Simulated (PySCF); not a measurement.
`[SiH4]`: ΔSCF against reference XPS values

The experiment to reproduce (core binding energies): Si 1s of Si1 1847.00 eV [4]; Si 1s of Si1 1847.00 eV [5]; Si 1s of Si1 1847.00 eV [6]. Sources and the comparison follow the method.

Compound: SiH₄.
Z-matrix (Å and degrees, PBE0-D3(BJ)/def2-TZVP geometry), rows numbered from 1:
```
Si
H   1  1.4847
H   1  1.4847  2  109.64
H   1  1.4851  2  109.40  3   119.87
H   1  1.4847  2  109.53  3  -120.19
```

Computed, not measured: delta-SCF UKS SCAN, pcX-3 on the ionised atom, pcseg-2 elsewhere, spin-free X2C (PySCF). Each binding energy is the total energy of the core-ionised species, with the hole localised on one atom, minus that of the ground state; both are solved self-consistently, so orbital relaxation is included.

```json
{"atom": "Si1", "environment": "four-coordinate silicon", "level": "Si 1s", "this calculation (eV)": "1846.86", "reference (eV)": "1843.30", "difference (eV)": "+3.56", "source": "[1]"}
{"atom": "Si1", "environment": "four-coordinate silicon", "level": "Si 1s", "this calculation (eV)": "1846.86", "reference (eV)": "1843.79", "difference (eV)": "+3.07", "source": "[2]"}
{"atom": "Si1", "environment": "four-coordinate silicon", "level": "Si 1s", "this calculation (eV)": "1846.86", "reference (eV)": "1845.50", "difference (eV)": "+1.36", "source": "[3]"}
{"atom": "Si1", "environment": "four-coordinate silicon", "level": "Si 1s", "this calculation (eV)": "1846.86", "reference (eV)": "1847.00", "difference (eV)": "-0.14", "source": "[4]"}
{"atom": "Si1", "environment": "four-coordinate silicon", "level": "Si 1s", "this calculation (eV)": "1846.86", "reference (eV)": "1847.00", "difference (eV)": "-0.14", "source": "[5]"}
{"atom": "Si1", "environment": "four-coordinate silicon", "level": "Si 1s", "this calculation (eV)": "1846.86", "reference (eV)": "1847.00", "difference (eV)": "-0.14", "source": "[6]"}
{"atom": "Si1", "environment": "four-coordinate silicon", "level": "Si 1s", "this calculation (eV)": "1846.86", "reference (eV)": "1847.20", "difference (eV)": "-0.34", "source": "[7]"}
```

[1] computed, CVS-FCI/ACVTZ, gas; Reference energies for non-relativistic core ionization potentials, arXiv:2604.05920 Note: vertical, non-relativistic; basis ACVTZ (aug-cc-pCVXZ family as the paper defines it).
[2] computed, CVS-FCI/ACVQZ, gas; Reference energies for non-relativistic core ionization potentials, arXiv:2604.05920 Note: vertical, non-relativistic; basis ACVQZ (aug-cc-pCVXZ family as the paper defines it).
[3] computed, CVS-FCI/ACVDZ, gas; Reference energies for non-relativistic core ionization potentials, arXiv:2604.05920 Note: vertical, non-relativistic; basis ACVDZ (aug-cc-pCVXZ family as the paper defines it).
[4] measured, gas; Cunha, Hait, Kang, Mao, Head-Gordon, J. Phys. Chem. Lett. 2022, 13, 3438 (arXiv:2111.08405)
[5] measured, gas; Reference energies for non-relativistic core ionization potentials, arXiv:2604.05920
[6] measured, gas; Zheng, Zhang, Jin, Southworth, Cheng, Phys. Chem. Chem. Phys. 2022, 24, 13587
[7] computed, SFX2C-1e-ΔCCSD(T)/cc-pCVTZ-unc* + high-level relativistic corrections, gas; Zheng, Zhang, Jin, Southworth, Cheng, Phys. Chem. Chem. Phys. 2022, 24, 13587

Q: How well does this level of theory reproduce the measurements here?

A: The one measured value differs by -0.14 eV, too little evidence for a typical error. The calculation is vertical and has no vibrational structure, and measured positions depend on the energy calibration.

Q: What does the calculation give for the levels without a reference value here?

A: Si1 Si 2p3/2 107.07 eV.

Spin–orbit and ligand-field terms were added within each 2p shell after the spin-free SCF. 2p1/2 minus 2p3/2 (ligand field included): Si 0.62 eV. Geometry: PBE0-D3(BJ)/def2-TZVP; no solvent, vibrations or thermal averaging.

Hardware: Arm Neoverse N1, one thread, no GPU, on a shared host. Cost: 10 s wall, 0.47 GiB resident at most.
